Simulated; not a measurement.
We consider rock-salt RbCl, described by r²SCANh (plane waves, PAW).

Numerical settings: plane-wave cutoff 520 eV, 8×8×8 k mesh, Fermi–Dirac smearing 0.01 eV, scalar-relativistic PAW data made under PBE.

The direct gap at Γ against volume; x = 100 ln(V/36.097 Å³). One gap is withheld.

| V (Å³/atom) | x | gap (eV) |
|---|---|---|
| 34.293 | -5.13 | ? |
| 35.195 | -2.53 | 6.332 |
| 36.097 | 0.00 | 6.248 |
| 37.000 | 2.47 | 6.169 |
| 37.902 | 4.88 | 6.093 |

Q: Fit a straight line to the rows shown, give the volume deformation potential and predict the withheld gap.

A: Means of the 4 rows: x̄ = 1.205, ȳ = 6.2105 eV. Σ(x − x̄)(y − ȳ) = -0.9833 and Σ(x − x̄)² = 30.508, so the slope is -0.0322 eV per unit of x, and dE_g/d ln V = -3.2 eV. At x = -5.13: 6.2105 + (-0.0322) × (-5.13 − (1.205)) = 6.414 eV. The run gives 6.421 eV, 0.007 eV above the line, as the curve bends the same way over all rows.

Measured, for comparison: band gap 8.5 eV (temperature not stated, not corrected to a static lattice, our sources range from 8.29 to 8.50; as tabulated in Aguado et al. (1998), arXiv:cond-mat/9809176).

Spin–orbit coupling is not included.

The program is a first-principles code.
